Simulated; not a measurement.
# C6H10: a spread of methods and bases, part 2 of 2

Gaussian basis; the settings change from run to run.

## 7. PBEsol/aug-cc-pVTZ

This run has multiplicity 3, coordinates scaled by 0.96, finite nuclei, the search for lower states set to full.

Contents of in.yaml:

```yaml
crystal:
  periodic: [false, false, false]
  atoms:
    - {symbol: C, position_ang: [-0.597525, -1.966476, -0.289749]}
    - {symbol: C, position_ang: [0.499047, -1.376632, 0.000272]}
    - {symbol: C, position_ang: [0.763373, -0.005926, -0.128685]}
    - {symbol: C, position_ang: [1.940743, 0.433045, 0.130297]}
    - {symbol: C, position_ang: [-0.295527, 0.885520, -0.532485]}
    - {symbol: C, position_ang: [-1.240097, 1.176396, 0.549179]}
    - {symbol: H, position_ang: [-0.699360, -2.994789, -0.174131]}
    - {symbol: H, position_ang: [-1.426139, -1.452840, -0.653877]}
    - {symbol: H, position_ang: [1.295193, -1.949030, 0.359354]}
    - {symbol: H, position_ang: [2.180310, 1.441227, 0.032561]}
    - {symbol: H, position_ang: [2.698968, -0.206796, 0.446347]}
    - {symbol: H, position_ang: [0.129912, 1.782191, -0.872677]}
    - {symbol: H, position_ang: [-0.810819, 0.472318, -1.350237]}
    - {symbol: H, position_ang: [-0.751587, 1.651864, 1.345849]}
    - {symbol: H, position_ang: [-1.679009, 0.301832, 0.923444]}
    - {symbol: H, position_ang: [-2.007483, 1.808095, 0.214539]}
basis:
  gaussian: {orbitals: aug-cc-pVTZ, nuclear_model: gaussian}
magnetization: {spin_polarized: true, initial_magnetization: 2}
hamiltonian: {xc: {name: PBEsol}}
scf: {lower_state_search: full}
```

Started as:

```bash
$ dft run in.yaml --threads 2 --pin off --events-out ev --progress --plain --max-ram 22528MiB --backend cuda --devices 0, --max-vram 18GiB
```

Output:

```text
Functional definition: PBEsol
  name "PBEsol"
  cite "Perdew et al., Phys. Rev. Lett. 100, 136406 (2008) doi:10.1103/PhysRevLett.100.136406"
  cite "Perdew, Burke & Ernzerhof, Phys. Rev. Lett. 77, 3865 (1996) doi:10.1103/PhysRevLett.77.3865"
  parent pbesol
  exchange = pbesol_x
  correlation = pbesol_c
1822 factors; their error is unknown
mean field evaluation 1: about -6319.0741 eV, gradient 7.3e1 eV
mean field evaluation 2: about -6231.7814 eV, gradient 1.4e2 eV
mean field evaluation 4: about -6338.5986 eV, gradient 3.3e1 eV
mean field evaluation 8: about -6344.8548 eV, gradient 3.2e-1 eV
mean field evaluation 16: about -6344.7942 eV, gradient 2.2e-3 eV
mean field evaluation 32: about -6316.3807 eV, gradient 7.1e1 eV
mean field evaluation 64: about -6344.7942 eV, gradient 6.5e-2 eV
mean field evaluation 96: about -6344.7942 eV, gradient 4.8e-4 eV
mean field evaluation 128: about -6343.0729 eV, gradient 1.8e1 eV
mean field evaluation 160: about -6344.8444 eV, gradient 2.6e-1 eV
mean field evaluation 192: about -6344.7942 eV, gradient 4.6e-3 eV
mean field evaluation 224: about -6344.7942 eV, gradient 2.6e-4 eV
mean field -6344.79419602 eV, -233.1668860477 hartree, gradient 3.7e-5 eV, S^2 2.004194; 10 other end points of the search recorded, 0 dependent functions left out
reference -6344.79429795 eV, -233.1668897935 hartree; 24, 22 occupied and 482, 484 virtual orbitals, 1822 factors
Total energy: -6344.79429795 eV, -233.1668897935 hartree
```

Run time: 36 s. Hardware: 1 × H100 (card shared with other runs) with 2 threads of AMD EPYC 7R13, shared host; peak host memory 1.2 GiB.

⟨S²⟩ 2.004.

## 8. BLYP/ANO-RCC-VTZP

Set apart from the defaults: charge -1, multiplicity 2, D3(BJ) dispersion.

Contents of in.yaml:

```yaml
crystal:
  periodic: [false, false, false]
  atoms:
    - {symbol: C, position_ang: [-0.622422, -2.048412, -0.301821]}
    - {symbol: C, position_ang: [0.519840, -1.433992, 0.000284]}
    - {symbol: C, position_ang: [0.795180, -0.006173, -0.134046]}
    - {symbol: C, position_ang: [2.021607, 0.451089, 0.135726]}
    - {symbol: C, position_ang: [-0.307840, 0.922417, -0.554672]}
    - {symbol: C, position_ang: [-1.291768, 1.225412, 0.572062]}
    - {symbol: H, position_ang: [-0.728500, -3.119572, -0.181387]}
    - {symbol: H, position_ang: [-1.485561, -1.513375, -0.681122]}
    - {symbol: H, position_ang: [1.349159, -2.030240, 0.374327]}
    - {symbol: H, position_ang: [2.271157, 1.501278, 0.033918]}
    - {symbol: H, position_ang: [2.811425, -0.215412, 0.464945]}
    - {symbol: H, position_ang: [0.135325, 1.856449, -0.909039]}
    - {symbol: H, position_ang: [-0.844603, 0.491998, -1.406497]}
    - {symbol: H, position_ang: [-0.782903, 1.720692, 1.401926]}
    - {symbol: H, position_ang: [-1.748968, 0.314408, 0.961921]}
    - {symbol: H, position_ang: [-2.091128, 1.883433, 0.223478]}
basis:
  gaussian: {orbitals: ANO-RCC-VTZP}
total_charge: -1
magnetization: {spin_polarized: true, initial_magnetization: 1}
hamiltonian: {xc: {name: BLYP}, dispersion: d3bj}
```

Launched as before.

Output:

```text
Functional definition: BLYP
  name "BLYP"
  cite "Becke, Phys. Rev. A 38, 3098 (1988) doi:10.1103/PhysRevA.38.3098"
  cite "Lee, Yang & Parr, Phys. Rev. B 37, 785 (1988) doi:10.1103/PhysRevB.37.785"
  parameter beta = 0.0042
  parameter a = 0.04918
  parameter b = 0.132
  parameter c = 0.2533
  parameter d = 0.349
  exchange = b88_x(beta = beta)
  correlation = lyp_c(a = a, b = b, c = c, d = d)
1848 factors; their error is unknown
mean field evaluation 1: about -6366.9916 eV, gradient 6.0e1 eV
mean field evaluation 2: about -6245.6156 eV, gradient 1.4e2 eV
mean field evaluation 4: about -6382.2947 eV, gradient 2.4e1 eV
mean field evaluation 8: about -6385.2873 eV, gradient 2.6e0 eV
mean field evaluation 16: about -6385.2991 eV, gradient 3.9e-2 eV
mean field evaluation 32: about -6385.2991 eV, gradient 1.5e-4 eV
mean field evaluation 64: about -6384.5791 eV, gradient 2.5e0 eV
mean field -6385.29907889 eV, -234.6554130382 hartree, gradient 1.0e-5 eV, S^2 0.750922; 10 other end points of the search recorded, 0 dependent functions left out
reference -6385.29945643 eV, -234.6554269124 hartree; 24, 23 occupied and 296, 297 virtual orbitals, 1848 factors
Total energy: -6386.05282303 eV, -234.6831126242 hartree
Relativity: scalar
```

Wall time 15 s (1 × H100 (card shared with other runs) with 2 threads of AMD EPYC 7R13, shared host); peak host memory 1.1 GiB.

⟨S²⟩ 0.751.

## 9. B97/6-31G*

Set apart from the defaults: high accuracy.

in.yaml, as its differences from that of step 8:

```diff
@@ -20,5 +20,5 @@
 basis:
-  gaussian: {orbitals: ANO-RCC-VTZP}
-total_charge: -1
-magnetization: {spin_polarized: true, initial_magnetization: 1}
-hamiltonian: {xc: {name: BLYP}, dispersion: d3bj}
+  gaussian: {orbitals: "6-31G*"}
+hamiltonian: {xc: {name: B97}}
+accuracy: high
+output: {forces: true}
```

Started as:

```bash
$ dft run in.yaml --threads 2 --pin off --events-out ev --progress --plain --max-ram 22528MiB --backend cpu
```

Output:

```text
Functional definition: B97
  name "B97"
  cite "Becke, J. Chem. Phys. 107, 8554 (1997) doi:10.1063/1.475007"
  parameter cx = 0.1943
  parameter cx0 = 0.8094
  parameter cx1 = 0.5073
  parameter cx2 = 0.7481
  parameter css0 = 0.1737
  parameter css1 = 2.3487
  parameter css2 = -2.4868
  parameter cos0 = 0.9454
  parameter cos1 = 0.7471
  parameter cos2 = -4.5961
  exchange = spin_sum(e_x_unif_s*poly(b97_u_x, cx0, cx1, cx2)) + cx*exact_x
  correlation = spin_sum(e_c_pw_same_spin*poly(b97_u_same, css0, css1, css2))
      + integral(e_c_pw_opposite_spin*poly(b97_u_opposite, cos0, cos1, cos2))
2700 factors; integrals over basis functions are off by at most 3.3e-9 eV
mean field evaluation 1: about -6373.6942 eV, gradient 5.7e1 eV
mean field evaluation 2: about -6372.7644 eV, gradient 5.9e1 eV
mean field evaluation 4: about -6381.7350 eV, gradient 3.6e0 eV
mean field evaluation 8: about -6381.9896 eV, gradient 3.0e-1 eV
mean field evaluation 16: about -6381.9899 eV, gradient 8.6e-5 eV
mean field -6381.98985242 eV, -234.5338012082 hartree, gradient 1.0e-8 eV, S^2 0.000000; 0 other end points of the search recorded, 0 dependent functions left out
the calculation of the forces begins
reference -6381.98985423 eV, -234.5338012747 hartree; 23, 23 occupied and 87, 87 virtual orbitals, 2700 factors
Total energy: -6381.98985423 eV, -234.5338012747 hartree
Atom 0 at    -0.622422    -2.048412    -0.301821 Å, force    -0.458366    -0.297546    -0.114112 eV/Å
Atom 1 at     0.519840    -1.433992     0.000284 Å, force     0.390840    -0.023604     0.146998 eV/Å
Atom 2 at     0.795180    -0.006173    -0.134046 Å, force    -0.140183    -0.126257    -0.054609 eV/Å
Atom 3 at     2.021607     0.451089     0.135726 Å, force     0.475150     0.181600     0.101103 eV/Å
Atom 4 at    -0.307840     0.922417    -0.554672 Å, force    -0.029819     0.132654    -0.267231 eV/Å
Atom 5 at    -1.291768     1.225412     0.572062 Å, force    -0.194119     0.085408     0.182208 eV/Å
Atom 6 at    -0.728500    -3.119572    -0.181387 Å, force    -0.051967    -0.168462     0.005122 eV/Å
Atom 7 at    -1.485561    -1.513375    -0.681122 Å, force    -0.144344     0.012654    -0.056873 eV/Å
Atom 8 at     1.349159    -2.030240     0.374327 Å, force     0.118101    -0.099126     0.052447 eV/Å
Atom 9 at     2.271157     1.501278     0.033918 Å, force     0.087680     0.146570     0.003137 eV/Å
Atom 10 at     2.811425    -0.215412     0.464945 Å, force     0.162169    -0.053410     0.054793 eV/Å
Atom 11 at     0.135325     1.856449    -0.909039 Å, force     0.036579     0.170243    -0.073837 eV/Å
Atom 12 at    -0.844603     0.491998    -1.406497 Å, force    -0.094414    -0.029155    -0.148070 eV/Å
Atom 13 at    -0.782903     1.720692     1.401926 Å, force     0.072290     0.085649     0.145537 eV/Å
Atom 14 at    -1.748968     0.314408     0.961921 Å, force    -0.084456    -0.135370     0.071776 eV/Å
Atom 15 at    -2.091128     1.883433     0.223478 Å, force    -0.145142     0.118154    -0.048386 eV/Å
Dipole moment:    -0.034150     0.027867    -0.003625 e Å
```

Wall time 21 s (2 threads of AMD EPYC 7R13, shared host); peak memory 0.79 GiB.

Largest force 0.558 eV/Å, dipole 0.21 D.

## 10. r2SCANh/x2c-TZVPPall

in.yaml, as its differences from that of step 9:

```diff
@@ -20,5 +20,4 @@
 basis:
-  gaussian: {orbitals: "6-31G*"}
-hamiltonian: {xc: {name: B97}}
-accuracy: high
+  gaussian: {orbitals: x2c-TZVPPall}
+hamiltonian: {xc: {name: r2SCANh}}
 output: {forces: true}
```

Started as:

```bash
$ dft run in.yaml --threads 2 --pin off --events-out ev --progress --plain --max-ram 22528MiB --backend cuda --devices 0, --max-vram 18GiB
```

Output:

```text
Functional definition: r2SCANh
  name "r2SCANh"
  cite "Bursch, Neugebauer, Ehlert & Grimme, J. Chem. Phys. 156, 134105 (2022) doi:10.1063/5.0086040"
  cite "Furness, Kaplan, Ning, Perdew & Sun, J. Phys. Chem. Lett. 11, 8208 (2020) doi:10.1021/acs.jpclett.0c02405"
  cite "Furness, Kaplan, Ning, Perdew & Sun, J. Phys. Chem. Lett. 11, 9248 (2020) doi:10.1021/acs.jpclett.0c03077"
  parent r2scan
  parameter a = 0.1
  parameter k0 = 0.174
  parameter k1 = 0.065
  parameter a1 = 4.9479
  exchange = (1 - a)*r2scan_x(k0 = k0, k1 = k1, a1 = a1) + a*exact_x
  correlation = r2scan_c
1670 factors; their error is unknown
mean field evaluation 1: about -6371.0365 eV, gradient 7.5e1 eV
mean field evaluation 2: about -6364.7165 eV, gradient 8.8e1 eV
mean field evaluation 4: about -6384.6898 eV, gradient 7.3e0 eV
mean field evaluation 8: about -6384.8206 eV, gradient 3.2e-1 eV
mean field evaluation 16: about -6384.7866 eV, gradient 5.7e-4 eV
mean field -6384.78657909 eV, -234.6365790177 hartree, gradient 2.1e-5 eV, S^2 0.000000; 0 other end points of the search recorded, 0 dependent functions left out
the calculation of the forces begins
reference -6384.78659151 eV, -234.6365794743 hartree; 23, 23 occupied and 303, 303 virtual orbitals, 1670 factors
Total energy: -6384.78659151 eV, -234.6365794743 hartree
Relativity: scalar
Atom 0 at    -0.622422    -2.048412    -0.301821 Å, force    -0.122013    -0.069162    -0.032357 eV/Å
Atom 1 at     0.519840    -1.433992     0.000284 Å, force     0.078758     0.020662     0.031008 eV/Å
Atom 2 at     0.795180    -0.006173    -0.134046 Å, force    -0.018805    -0.084884     0.007140 eV/Å
Atom 3 at     2.021607     0.451089     0.135726 Å, force     0.149484     0.061733     0.036134 eV/Å
Atom 4 at    -0.307840     0.922417    -0.554672 Å, force     0.003179     0.045822    -0.148907 eV/Å
Atom 5 at    -1.291768     1.225412     0.572062 Å, force    -0.100997     0.024940     0.110342 eV/Å
Atom 6 at    -0.728500    -3.119572    -0.181387 Å, force     0.012763     0.085941    -0.009109 eV/Å
Atom 7 at    -1.485561    -1.513375    -0.681122 Å, force     0.071787    -0.038271     0.033701 eV/Å
Atom 8 at     1.349159    -2.030240     0.374327 Å, force    -0.052398     0.041124    -0.026960 eV/Å
Atom 9 at     2.271157     1.501278     0.033918 Å, force    -0.025534    -0.081666     0.005998 eV/Å
Atom 10 at     2.811425    -0.215412     0.464945 Å, force    -0.066037     0.048736    -0.025826 eV/Å
Atom 11 at     0.135325     1.856449    -0.909039 Å, force    -0.030111    -0.063720     0.029310 eV/Å
Atom 12 at    -0.844603     0.491998    -1.406497 Å, force     0.032279     0.027652     0.059511 eV/Å
Atom 13 at    -0.782903     1.720692     1.401926 Å, force    -0.035376    -0.037975    -0.065406 eV/Å
Atom 14 at    -1.748968     0.314408     0.961921 Å, force     0.039991     0.070171    -0.033107 eV/Å
Atom 15 at    -2.091128     1.883433     0.223478 Å, force     0.063030    -0.051102     0.028530 eV/Å
Dipole moment:    -0.046355     0.044554    -0.006033 e Å
```

Run time: 3.3 s. Hardware: 1 × H100 (card shared with other runs) with 2 threads of AMD EPYC 7R13, shared host; peak host memory 0.94 GiB.

Largest force 0.166 eV/Å, dipole 0.31 D.

## 11. The runs in one table

```
               level  charge  multiplicity               geometry  functions  energy (eV)   time
 wB97M-V/aug-cc-pVTZ       0             1                relaxed        506    -6383.056   35 s
 wB97M-V/aug-cc-pVDZ       0             1                 shaken        228    -6378.428   24 s
    SPW92/cc-pVTZ-DK       0             1  relaxed, point charge        320    -6328.440  2.8 s
         B3LYP/6-31G       0             1                 scaled         74    -6367.767    6 s
    r2SCAN50/cc-pVTZ       0             1                relaxed        320    -6381.374   12 s
  PBEsol/aug-cc-pVTZ       0             3                 scaled        506    -6344.794   36 s
   BLYP/ANO-RCC-VTZP      -1             2                relaxed        320    -6386.053   15 s
          B97/6-31G*       0             1                relaxed        110    -6381.990   21 s
r2SCANh/x2c-TZVPPall       0             1                relaxed        326    -6384.787  3.3 s
```

## 12. Summary of results

What follows sums up all 2 parts.

| quantity | value |
| --- | --- |
| runs | 9 |
| quickest | SPW92/cc-pVTZ-DK, 2.8 s |
| slowest | PBEsol/aug-cc-pVTZ, 36 s |
| spread of total energies, same state and geometry | 3.4 eV |
| dipole, same state and geometry | 0.21 to 0.31 D |

**Reading.** PBEsol/aug-cc-pVTZ took 13 times as long as SPW92/cc-pVTZ-DK. The jobs differ in tasks and options as well as level. Total energies at one charge and spin differ by 3 eV between levels, so only differences within one level mean anything. At the PBE0-D4/def2-TZVP geometry and in the same state, runs without warnings or point charges leave forces up to 0.56 eV/Å (B97/6-31G*), against 11.1 eV/Å where the atoms were moved.
